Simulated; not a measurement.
Results of Hartree–Fock (plane waves, PAW) for rock-salt ZrC.

Settings: plane-wave cutoff 460 eV, 10×10×10 k mesh, Fermi–Dirac smearing 0.05 eV, scalar-relativistic PAW data made under PBE. Hartree–Fock makes ZrC an insulator here, with a gap of 1.7 eV at equilibrium, whereas real ZrC is metallic, so a bulk modulus near the measured one doesn't mean that the electronic structure is right.

Pressure at four volumes; x = ln(V/13.713 Å³). One pressure is withheld.

```csv
V (Å³/atom),x,P (GPa)
12.785,-0.0701,19.43
13.713,0.0000,0.55
14.090,0.0271,-5.51
14.433,0.0512,?
```

Q: Pass a parabola P(x) through the three rows shown, estimate the bulk modulus and its pressure derivative near zero pressure, and predict the withheld pressure.

A: Slopes between the rows: (0.55 − (19.43))/(0.0000 − (-0.0701)) = -269.33 and (-5.51 − (0.55))/(0.0271 − (0.0000)) = -223.62 GPa. Their difference over the span 0.0972 is c = 45.71/0.0972 = 470.3 GPa, so P(x) = 19.43 + (-269.33)(x − (-0.0701)) + 470.3 (x − (-0.0701))(x − (0.0000)). At the middle row B = −dP/dx = −[-269.33 + 470.3 × 0.0701] = 236.4 GPa, and B′ = dB/dP = 2c/B = 4.0. At x = 0.0512 the parabola gives -10.32 GPa; the run gives -10.38 GPa. The Birch–Murnaghan fit to the energies at all volumes has B0 = 234 GPa and B′ = 3.8.

Measured, for comparison: bulk modulus 223 GPa (temperature not stated, not corrected to a static lattice, from single-crystal elastic constants, our sources range from 208 to 223; as tabulated in arXiv:1102.4063). Computed (rounded) less measured: bulk modulus +5 % (+5 % to +12 % over the range). A static lattice is as a rule a little smaller and stiffer than an uncorrected measurement, which narrows the difference in the bulk modulus and would widen misses of the other sign.

The program is a first-principles code.
